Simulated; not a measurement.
C2H5FO, singlet: a pair in one relaxed arrangement.

in.yaml

```yaml
crystal:
  periodic: [false, false, false]
  atoms:
    - {symbol: F, position_ang: [0.896568, -0.843277, -2.259825]}
    - {symbol: H, position_ang: [0.916429, -0.075307, -1.706575]}
    - {symbol: C, position_ang: [-0.554023, -0.436590, 0.663949]}
    - {symbol: C, position_ang: [0.134870, 0.855133, 0.411867]}
    - {symbol: O, position_ang: [0.791024, 1.114370, -0.569724]}
    - {symbol: H, position_ang: [-0.396758, -1.142920, -0.149631]}
    - {symbol: H, position_ang: [-1.623000, -0.245700, 0.803882]}
    - {symbol: H, position_ang: [-0.190902, -0.853175, 1.609040]}
    - {symbol: H, position_ang: [0.025793, 1.627667, 1.197017]}
basis:
  gaussian: {orbitals: def2-SVP}
hamiltonian: {xc: lda}
```

Run by:

```bash
dft run in.yaml --threads 4 --pin off --events-out ev --progress --plain --max-ram 9574MiB
```

What the program printed:

```
Functional definition: SPW92
  name "SPW92"
  cite "Dirac, Proc. Camb. Phil. Soc. 26, 376 (1930) doi:10.1017/S0305004100016108"
  cite "Slater, Phys. Rev. 81, 385 (1951) doi:10.1103/PhysRev.81.385"
  cite "Perdew & Wang, Phys. Rev. B 45, 13244 (1992) doi:10.1103/PhysRevB.45.13244"
  exchange = slater_x
  correlation = pw_c
897 factors; their error is unknown
mean field evaluation 1: about -6854.0058 eV, gradient 6.0e1 eV
mean field evaluation 2: about -6844.9052 eV, gradient 9.0e1 eV
mean field evaluation 4: about -6861.5063 eV, gradient 5.4e0 eV
mean field evaluation 8: about -6861.5204 eV, gradient 2.1e-1 eV
mean field -6861.52051200 eV, -252.1562279104 hartree, gradient 5.1e-5 eV, S^2 0.000000; 0 other end points of the search recorded, 0 dependent functions left out
reference -6861.52053588 eV, -252.1562287880 hartree; 17, 17 occupied and 64, 64 virtual orbitals, 897 factors
Total energy: -6861.52053588 eV, -252.1562287880 hartree
```

The run took about 0.25 s on 4 CPU threads of an Intel Xeon 6975P-C (shared host).
